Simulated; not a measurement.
# SiH3S+ (SMILES [SiH2+]S): functionals against CCSD(T) at one geometry

The atoms stand at a structure displaced at random from a GFN2-xTB minimum. How far do the functionals agree with CCSD(T) there?

Method: single points in def2-TZVPP; program: unnamed code, Gaussian basis.

Cores are frozen in the correlated methods.

**1. The starting structure**

5 atoms, charge 1, spin multiplicity 1.

Atoms are counted from 1 here; the program's logs count them from 0.

Bond lengths: Si1–S2 2.231 Å, Si1–H3 1.361 Å, Si1–H4 1.360 Å, S2–H5 1.348 Å. Angles: S2–Si1–H3 119.8°, S2–Si1–H4 112.2°, H3–Si1–H4 125.3°, Si1–S2–H5 96.6°.

As a file:

```xyz
5

Si   -0.5103   -0.4653   -0.0952
S     0.6599    1.3775   -0.5554
H    -0.3593   -1.0798    1.1092
H    -1.0197   -1.0446   -1.2148
H     1.1974    1.5297    0.6716
```

**2. CCSD(T)/def2-TZVPP**

File run/in.yaml:

```yaml
crystal:
  periodic: [false, false, false]
  atoms:
    - {symbol: Si, position_ang: [-0.510300, -0.465300, -0.095200]}
    - {symbol: S, position_ang: [0.659900, 1.377500, -0.555400]}
    - {symbol: H, position_ang: [-0.359300, -1.079800, 1.109200]}
    - {symbol: H, position_ang: [-1.019700, -1.044600, -1.214800]}
    - {symbol: H, position_ang: [1.197400, 1.529700, 0.671600]}
basis:
  gaussian: {orbitals: def2-TZVPP}
total_charge: 1
correlation: {method: ccsd_t}
output: {forces: true}
```

The command line of these runs was not kept.

The program printed, shortened:

```text
Functional definition: HF
  name "HF"
  cite "Fock, Z. Phys. 61, 126 (1930) doi:10.1007/BF01340294"
  parent pbe
[...]
707 factors; integrals over basis functions are off by at most 9.7e-4 eV
[...]
mean field -18719.78654375 eV, -687.9394667558 hartree, gradient 9.2e-7 eV, S^2 0.000000; 0 other end points of the search recorded, 0 dependent functions left out
10 core orbitals not correlated: weight in the atoms' cores, before any rotation towards them, 1.000 or more for the frozen orbitals, at most 0.000 for the correlated occupied ones
reference -18719.78654375 eV, -687.9394667558 hartree; 6, 6 occupied and 110, 110 virtual orbitals, 707 factors
second order -7.55159290 eV of doubles, -0.00000000 eV of singles
cycle   1  -8.20063562 eV  change   -6.5e-1 eV  update   8.1e-2
[...]
cycle  12  -8.53713111 eV  change   -2.7e-6 eV  update   3.4e-6
perturbative correction -0.38596707 eV, -0.0141840280 hartree
[...]
Total energy: -18728.70964193 eV, -688.2673845655 hartree
Atom 0 at    -0.510300    -0.465300    -0.095200 Å, force     2.944760     4.502241    -0.912587 eV/Å
Atom 1 at     0.659900     1.377500    -0.555400 Å, force    -1.552245    -2.213362     0.519919 eV/Å
Atom 2 at    -0.359300    -1.079800     1.109200 Å, force     0.040513    -1.098447     2.365050 eV/Å
Atom 3 at    -1.019700    -1.044600    -1.214800 Å, force    -1.281652    -1.057211    -2.022780 eV/Å
Atom 4 at     1.197400     1.529700     0.671600 Å, force    -0.151375    -0.133221     0.050397 eV/Å
Dipole moment:    -0.310638    -0.510994     0.310816 e Å
```

Run time: 9.5 s. Hardware: 4 threads, shared host; peak memory 0.89 GiB.

**3. PBE0-D4/def2-TZVPP**

Changes to run/in.yaml since step 2:

```diff
@@ -11,3 +11,3 @@
 total_charge: 1
-correlation: {method: ccsd_t}
-output: {forces: true}
+hamiltonian: {xc: pbe0, dispersion: d4}
+output: {forces: true, orbitals: {seedname: orbitals}}
```

The program printed, shortened:

```text
Functional definition: PBE0
  name "PBE0"
  cite "Adamo & Barone, J. Chem. Phys. 110, 6158 (1999) doi:10.1063/1.478522"
  cite "Perdew, Burke & Ernzerhof, Phys. Rev. Lett. 77, 3865 (1996) doi:10.1103/PhysRevLett.77.3865"
[... 1 set-up line as earlier in the session ...]
[...]
783 factors; their error is unknown
[...]
mean field -18746.53788941 eV, -688.9225605760 hartree, gradient 1.6e-5 eV, S^2 0.000000; 0 other end points of the search recorded, 0 dependent functions left out
[...]
reference -18746.53791612 eV, -688.9225615575 hartree; 16, 16 occupied and 110, 110 virtual orbitals, 783 factors
Total energy: -18746.59650900 eV, -688.9247148062 hartree
Atom 0 at    -0.510300    -0.465300    -0.095200 Å, force     3.005449     4.681233    -0.951601 eV/Å
Atom 1 at     0.659900     1.377500    -0.555400 Å, force    -1.654281    -2.330220     0.472396 eV/Å
Atom 2 at    -0.359300    -1.079800     1.109200 Å, force     0.070218    -1.138831     2.488042 eV/Å
Atom 3 at    -1.019700    -1.044600    -1.214800 Å, force    -1.318072    -1.098111    -2.139896 eV/Å
Atom 4 at     1.197400     1.529700     0.671600 Å, force    -0.103313    -0.114072     0.131059 eV/Å
Dipole moment:    -0.316561    -0.526105     0.319199 e Å
```

Wall time 0.8 s (4 threads, shared host); peak memory 0.19 GiB.

**4. wB97M-V/def2-TZVPP**

Changes to run/in.yaml since step 3:

```diff
@@ -11,3 +11,3 @@
 total_charge: 1
-hamiltonian: {xc: pbe0, dispersion: d4}
-output: {forces: true, orbitals: {seedname: orbitals}}
+hamiltonian: {xc: {name: wB97M-V}}
+output: {forces: true}
```

The log in run was not kept; the run's report gives a total energy of -18752.387242 eV.

Wall time 2.4 s (4 threads, shared host); peak memory 0.25 GiB.

**5. r2SCAN-D4/def2-TZVPP**

Changes to run/in.yaml since step 4:

```diff
@@ -11,3 +11,3 @@
 total_charge: 1
-hamiltonian: {xc: {name: wB97M-V}}
+hamiltonian: {xc: r2scan, dispersion: d4}
 output: {forces: true}
```

The log in run was not kept; the run's report gives a total energy of -18752.226140 eV.

Wall time 1.5 s (4 threads, shared host); peak memory 0.15 GiB.

**6. PBE-D4/def2-TZVPP**

Changes to run/in.yaml since step 5:

```diff
@@ -11,3 +11,3 @@
 total_charge: 1
-hamiltonian: {xc: r2scan, dispersion: d4}
+hamiltonian: {xc: pbe, dispersion: d4}
 output: {forces: true}
```

The log in run was not kept; the run's report gives a total energy of -18745.021979 eV.

Wall time 0.6 s (4 threads, shared host); peak memory 0.13 GiB.

**7. LC-wPBE/def2-TZVPP**

Changes to run/in.yaml since step 6:

```diff
@@ -11,3 +11,3 @@
 total_charge: 1
-hamiltonian: {xc: pbe, dispersion: d4}
+hamiltonian: {xc: {name: LC-wPBE}}
 output: {forces: true}
```

The log in run was not kept; the run's report gives a total energy of -18747.872811 eV.

Wall time 0.85 s (4 threads, shared host); peak memory 0.15 GiB.

**8. r2SCAN0-D4/def2-TZVPP**

Changes to run/in.yaml since step 7:

```diff
@@ -11,3 +11,3 @@
 total_charge: 1
-hamiltonian: {xc: {name: LC-wPBE}}
+hamiltonian: {xc: {name: r2SCAN0}, dispersion: d4}
 output: {forces: true}
```

The program printed, shortened:

```text
Functional definition: r2SCAN0
  name "r2SCAN0"
  cite "Bursch, Neugebauer, Ehlert & Grimme, J. Chem. Phys. 156, 134105 (2022) doi:10.1063/5.0086040"
  cite "Furness, Kaplan, Ning, Perdew & Sun, J. Phys. Chem. Lett. 11, 8208 (2020) doi:10.1021/acs.jpclett.0c02405"
  cite "Furness, Kaplan, Ning, Perdew & Sun, J. Phys. Chem. Lett. 11, 9248 (2020) doi:10.1021/acs.jpclett.0c03077"
  parent r2scan
[...]
783 factors; their error is unknown
[...]
mean field -18751.91424522 eV, -689.1201380078 hartree, gradient 2.7e-5 eV, S^2 0.000000; 0 other end points of the search recorded, 0 dependent functions left out
[...]
reference -18751.91425360 eV, -689.1201383160 hartree; 16, 16 occupied and 110, 110 virtual orbitals, 783 factors
Total energy: -18751.93229042 eV, -689.1208011567 hartree
Atom 0 at    -0.510300    -0.465300    -0.095200 Å, force     3.082804     4.685487    -0.989615 eV/Å
Atom 1 at     0.659900     1.377500    -0.555400 Å, force    -1.679220    -2.438544     0.646655 eV/Å
Atom 2 at    -0.359300    -1.079800     1.109200 Å, force     0.041326    -1.072829     2.358370 eV/Å
Atom 3 at    -1.019700    -1.044600    -1.214800 Å, force    -1.276112    -1.038859    -2.007458 eV/Å
Atom 4 at     1.197400     1.529700     0.671600 Å, force    -0.168798    -0.135255    -0.007952 eV/Å
Dipole moment:    -0.329153    -0.542578     0.327183 e Å
```

It took 1.6 s on 4 threads, shared host; peak memory 0.21 GiB.

**9. Side by side**

| method | RMS force component (eV/Å) | RMS error against CCSD(T) (eV/Å) | angle to CCSD(T) forces (°) |
| --- | --- | --- | --- |
| CCSD(T) | 1.845 | reference | reference |
| PBE0-D4 | 1.920 | 0.085 | 1.2 |
| wB97M-V | 1.876 | 0.083 | 2.4 |
| r2SCAN-D4 | 1.864 | 0.060 | 1.7 |
| PBE-D4 | 1.851 | 0.196 | 6.1 |
| LC-wPBE | 2.038 | 0.223 | 3.3 |
| r2SCAN0-D4 | 1.917 | 0.099 | 2.1 |

Energy less the free neutral atoms in their ground states at the same level (atoms from separate runs):

Differences are taken before rounding.

| method | rung | energy less atoms (kJ/mol) | from CCSD(T) (kJ/mol) |
| --- | --- | --- | --- |
| PBE-D4 | GGA | -542.8 | -34.7 |
| r2SCAN-D4 | meta-GGA | -543.1 | -35.0 |
| PBE0-D4 | hybrid | -520.9 | -12.8 |
| r2SCAN0-D4 | hybrid | -519.7 | -11.7 |
| LC-wPBE | range-separated hybrid | -485.3 | +22.8 |
| wB97M-V | range-separated hybrid | -556.5 | -48.5 |
| Hartree-Fock | wavefunction | -228.9 | +279.1 |
| MP2 | wavefunction | -504.5 | +3.6 |
| CCSD | wavefunction | -489.8 | +18.3 |
| CCSD(T) | wavefunction | -508.1 | 0 |

What each level took, beside its miss in the forces (shared host):

| method | time | RMS force error (eV/Å) |
| --- | --- | --- |
| CCSD(T) | 9.5 s | 0 |
| PBE0-D4 | 0.8 s | 0.085 |
| wB97M-V | 2.4 s | 0.083 |
| r2SCAN-D4 | 1.5 s | 0.060 |
| PBE-D4 | 0.6 s | 0.196 |
| LC-wPBE | 0.85 s | 0.223 |
| r2SCAN0-D4 | 1.6 s | 0.099 |

**10. Outcome**

```
                                  quantity                                                                                              value
energy less free atoms, CCSD(T)/def2-TZVPP                                                                                      -508.1 kJ/mol
                       RMS force component                                                               1.845 to 2.038 eV/Å over the methods
                           RMS force error  PBE0-D4 0.085, wB97M-V 0.083, r2SCAN-D4 0.060, PBE-D4 0.196, LC-wPBE 0.223, r2SCAN0-D4 0.099 eV/Å
                    HOMO and LUMO, PBE0-D4                                                                                -14.17 and -9.36 eV
                             T1 diagnostic                                                                                              0.023
```

In words: Against CCSD(T) the functionals' energies less atoms differ by -48.5 to +22.8 kJ/mol, PBE-D4 by -34.7 kJ/mol. A larger basis would deepen the CCSD(T) value, while the functionals are nearly converged already, so the order here is not reliable. The forces of r2SCAN-D4 come nearest to CCSD(T), those of LC-wPBE are farthest. Frozen-core CCSD(T) forces in triple zeta carry basis errors of their own, and this is one geometry, so small gaps rank nothing.
